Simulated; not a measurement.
Results of LDA (plane waves, PAW) for chalcopyrite CuGaS₂.

Settings: plane-wave cutoff 520 eV, 10×10×10 k mesh, Fermi–Dirac smearing 0.01 eV, no spin polarisation, scalar-relativistic PAW data made under PBE.

Shape and atoms are relaxed at each volume.

The direct gap at Γ against volume; x = 100 ln(V/17.715 Å³). One gap is withheld.

| V (Å³/atom) | x | gap (eV) |
|---|---|---|
| 17.007 | -4.08 | 1.124 |
| 17.361 | -2.02 | 1.011 |
| 17.715 | 0.00 | 0.902 |
| 18.070 | 1.98 | 0.799 |
| 18.424 | 3.92 | ? |

Task: Fit a straight line to the rows shown, give the volume deformation potential and predict the withheld gap.

Result: Means of the 4 rows: x̄ = -1.030, ȳ = 0.9590 eV. Σ(x − x̄)(y − ȳ) = -1.0950 and Σ(x − x̄)² = 20.404, so the slope is -0.0537 eV per unit of x, and dE_g/d ln V = -5.4 eV. At x = 3.92: 0.9590 + (-0.0537) × (3.92 − (-1.030)) = 0.693 eV. The run gives 0.700 eV, 0.007 eV above the line, as the curve bends the same way over all rows.

Measured, for comparison: band gap 2.5 eV (temperature not stated, not corrected to a static lattice, direct or pseudo-direct at Γ; as tabulated in Ghosh et al. (2024), arXiv:2401.16805).

Spin–orbit coupling is not included.

Note: the bulk modulus comes from volumes at which shape and atoms were relaxed.
